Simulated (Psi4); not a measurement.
# PBE0/6-31G(d) (spherical functions) run of CCl3F (SMILES FC(Cl)(Cl)Cl)

Aim: the energy change on altering one bond length of CCl3F at PBE0/6-31G* (spherical functions), from 2 runs. 

Program for the calculation: Psi4 1.11.

**The experiment to reproduce.**

From NIST CCCBDB, for the gas: dipole moment 0.45 D.

How close the calculation comes is told below.

**1. The system as given**

CCl3F: 5 atoms, total charge 0, spin state singlet. As SMILES, `FC(Cl)(Cl)Cl`. The coordinates come from a PBE0-D4/def2-TZVP relaxation.

Bond lengths: F1–C2 1.333 Å, C2–Cl3 1.760 Å, C2–Cl4 1.760 Å, C2–Cl5 1.760 Å. Angles: F1–C2–Cl3 108.5°, F1–C2–Cl4 108.5°, F1–C2–Cl5 108.5°, Cl3–C2–Cl4 110.4°, Cl3–C2–Cl5 110.4°, Cl4–C2–Cl5 110.4°.

**2. A single-point energy at PBE0/6-31G(d) (spherical functions)**

File job.dat:

```
memory 2200 mb

molecule m {
  0 1
  F      1.72320346    -1.55095492     1.28002489
  C      0.08441407    -0.07598589     0.06272001
  Cl    -2.61634472     0.29783973     1.96718600
  Cl    -0.71803924    -1.53914413    -2.81410456
  Cl     1.52674753     2.86824521    -0.49584524
  units au
  symmetry c1
  no_reorient
  no_com
}

set {
  basis 6-31G*
  reference rks
  puream true
  e_convergence 1e-09
  d_convergence 1e-08
  scf_type pk
  dft_radial_points 99
  dft_spherical_points 590
}

e_tot, wfn = energy("pbe0", return_wfn=True)
oeprop(wfn, "MAYER_INDICES", "DIPOLE", "WIBERG_LOWDIN_INDICES", title="PBE0")
```

On the command line:

```sh
$ psi4 -i job.dat -o job.out -n 1
```

job.out:

```text
[...]
  Running in c1 symmetry.
[...]
  Nuclear repulsion =  368.460948696479875
[...]
  Multiplicity = 1
[...]
  Nalpha       = 33
  Nbeta        = 33
[...]
    Number of basis functions: 82
[...]
   @RKS iter   1: -1517.82242133499608    1.30435e-01   4.10999e-03 ADIIS/DIIS
[...]
   @RKS iter  10: -1517.87130283864099   -7.50333e-12   5.22591e-09 DIIS
[...]
    Orbital Energies [Eh]
    ---------------------
    Doubly Occupied:
       1A   -101.734747     2A   -101.734745     3A   -101.734718
       4A    -24.841495     5A    -10.501327     6A     -9.566958
       7A     -9.566956     8A     -9.566895     9A     -7.302858
      10A     -7.302835    11A     -7.302833    12A     -7.291863
      13A     -7.291861    14A     -7.291849    15A     -7.291764
      16A     -7.291761    17A     -7.291760    18A     -1.322421
      19A     -0.982626    20A     -0.888196    21A     -0.888194
      22A     -0.689599    23A     -0.581039    24A     -0.567514
      25A     -0.567513    26A     -0.447979    27A     -0.447979
      28A     -0.391522    29A     -0.379854    30A     -0.379853
      31A     -0.349361    32A     -0.349360    33A     -0.334966
[...]
  @RKS Final Energy: -1517.87130283864099
   => Energetics <=
    Nuclear Repulsion Energy =            368.4609486964798748
    One-Electron Energy =               -2830.2005501227040440
    Two-Electron Energy =                1019.4898215573293783
    DFT Exchange-Correlation Energy =     -75.6215229697464082
    Empirical Dispersion Energy =           0.0000000000000000
    VV10 Nonlocal Energy =                  0.0000000000000000
    Total Energy =                      -1517.8713028386409860
[...]
 Multipole Moments:
 ------------------------------------------------------------------------------------
     Multipole            Electronic (a.u.)      Nuclear  (a.u.)        Total (a.u.)
 ------------------------------------------------------------------------------------
 L = 1.  Multiply by 2.5417464519 to convert [e a0] to [Debye]
 Dipole X            :         14.6561718          -14.7145037           -0.0583319
 Dipole Y            :        -13.1909897           13.2434841            0.0524945
 Dipole Z            :         10.8871369          -10.9304405           -0.0433036
 Magnitude           :                                                    0.0896297
[...]
```

It took 19 s on 1 thread of Intel Xeon at 2.50GHz (Skylake/Cascade Lake), shared host; peak memory 0.81 GiB.

**3. The distorted shape, same level**

File ccl3f.json:

```json
{
  "schema_name": "qcschema_input",
  "schema_version": 1,
  "molecule": {
    "schema_name": "qcschema_molecule",
    "schema_version": 2,
    "symbols": ["F", "C", "Cl", "Cl", "Cl"],
    "geometry": [1.96907006, -1.77224374, 1.46265558, 0.08441407, -0.07598589, 0.06272001, -2.61634472, 0.29783973, 1.967186, -0.71803924, -1.53914413, -2.81410456, 1.52674753, 2.86824521, -0.49584524],
    "molecular_charge": 0,
    "molecular_multiplicity": 1,
    "fix_symmetry": "c1"
  },
  "driver": "energy",
  "model": {
    "method": "pbe0",
    "basis": "6-31G*"
  },
  "keywords": {
    "puream": true,
    "e_convergence": 1e-09,
    "d_convergence": 1e-08,
    "scf_type": "pk",
    "dft_radial_points": 99,
    "dft_spherical_points": 590
  }
}
```

On the command line:

```sh
$ psi4 --qcschema ccl3f.json -n 1 --memory 2200MB
```

stdout:

```text
[...]
  Running in c1 symmetry.
[...]
  Nuclear repulsion =  360.150250407081330
[...]
  Multiplicity = 1
[...]
  Nalpha       = 33
  Nbeta        = 33
[...]
    Number of basis functions: 82
[...]
   @RKS iter   1: -1517.79019143088613   -8.48644e-02   4.68242e-03 DIIS/ADIIS
[...]
   @RKS iter  10: -1517.85129995935085   -9.77707e-12   9.00298e-09 DIIS
[...]
    Orbital Energies [Eh]
    ---------------------
    Doubly Occupied:
       1A   -101.745040     2A   -101.745038     3A   -101.745012
       4A    -24.799930     5A    -10.505158     6A     -9.576495
       7A     -9.576493     8A     -9.576433     9A     -7.312624
      10A     -7.312602    11A     -7.312600    12A     -7.301450
      13A     -7.301448    14A     -7.301437    15A     -7.301166
      16A     -7.301162    17A     -7.301161    18A     -1.221175
      19A     -0.992830    20A     -0.892163    21A     -0.892161
      22A     -0.669528    23A     -0.547318    24A     -0.536392
      25A     -0.536391    26A     -0.427126    27A     -0.427126
      28A     -0.390945    29A     -0.385455    30A     -0.385454
      31A     -0.354770    32A     -0.354769    33A     -0.341344
[...]
  @RKS Final Energy: -1517.85129995935085
   => Energetics <=
    Nuclear Repulsion Energy =            360.1502504070813302
    One-Electron Energy =               -2813.7939954790649608
    Two-Electron Energy =                1011.3461495728627142
    DFT Exchange-Correlation Energy =     -75.5537044602298806
    Empirical Dispersion Energy =           0.0000000000000000
    VV10 Nonlocal Energy =                  0.0000000000000000
    Total Energy =                      -1517.8512999593508539
[...]
 Multipole Moments:
 ------------------------------------------------------------------------------------
     Multipole            Electronic (a.u.)      Nuclear  (a.u.)        Total (a.u.)
 ------------------------------------------------------------------------------------
 L = 1.  Multiply by 2.5417464519 to convert [e a0] to [Debye]
 Dipole X            :          0.1702762           -0.4634251           -0.2931489
 Dipole Y            :         -0.1532588            0.4170998            0.2638410
 Dipole Z            :          0.1265040           -0.3442370           -0.2177329
 Magnitude           :                                                    0.4505064
[...]
```

The result, in JSON:

```text
{
 "driver": "energy",
 "model": {
  "method": "pbe0",
  "basis": "6-31G*"
 },
 "success": true,
 "return_result": -1517.8512999593509,
 "properties": {
  "calcinfo_nbasis": 82,
  "calcinfo_nmo": 82,
  "calcinfo_nalpha": 33,
  "calcinfo_nbeta": 33,
  "calcinfo_natom": 5,
  "nuclear_repulsion_energy": 360.15025040708133,
  "return_energy": -1517.8512999593509,
  "scf_one_electron_energy": -2813.793995479065,
  "scf_two_electron_energy": 1011.3461495728627,
  "scf_xc_energy": -75.55370446022988,
  "scf_dipole_moment": [-0.29314889276694345, 0.26384099767764013, -0.2177329247746127],
  "scf_total_energy": -1517.8512999593509,
  "scf_iterations": 10
 }
}
```

Wall time 20 s (1 thread of Intel Xeon at 2.50GHz (Skylake/Cascade Lake), shared host); peak memory 0.81 GiB.

**4. Results**

Level: PBE0/6-31G* (spherical functions).

```
                                                         quantity           value
                                        first shape: total energy  -1517.87130 Eh
                                       first shape: dipole moment          0.23 D
                                         first shape: HOMO energy        -9.11 eV
                                         first shape: LUMO energy        -1.18 eV
                                       first shape: HOMO–LUMO gap         7.93 eV
                                    distorted shape: total energy  -1517.85130 Eh
                                   distorted shape: dipole moment          1.15 D
                                     distorted shape: HOMO energy        -9.29 eV
                                     distorted shape: LUMO energy        -1.43 eV
                                   distorted shape: HOMO–LUMO gap         7.86 eV
energy change with the F1–C2 bond stretched from 1.333 to 1.533 Å        0.544 eV
```

What this shows: With the F1–C2 bond stretched from 1.333 to 1.533 Å the energy rises by 0.54 eV (52.5 kJ/mol). The first shape isn't relaxed at this level, so the change isn't measured from a minimum. The measured dipole moment is 0.45 D (NIST CCCBDB); the computed value is 0.22 D (49 %) too low.
